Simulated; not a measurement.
With r²SCAN in a plane-wave PAW code, In in the body-centred tetragonal structure (I4/mmm) relaxes to a = 3.221 Å, c = 5.052 Å. In has 12 nearest neighbours from 3.22 Å (cuboctahedral).

Electronic character: metallic (no gap).

Measured, for comparison: V (Å³/atom) 25.70 [static lattice; 0 K; as given in K. Lejaeghere, V. Van Speybroeck, G. Van Oost et al., Critical reviews in solid state and materials sciences (2013), arXiv:1204.2733] against 26.20. The calculation is for a static lattice.

Symmetry was held in the r²SCAN relaxation. Axis ratios of metals converge slowly with the k-mesh, so a and c are less sure than the volume. Spin–orbit coupling is left out wherever it is not named.

Potentials: the later of the program's two PAW sets.
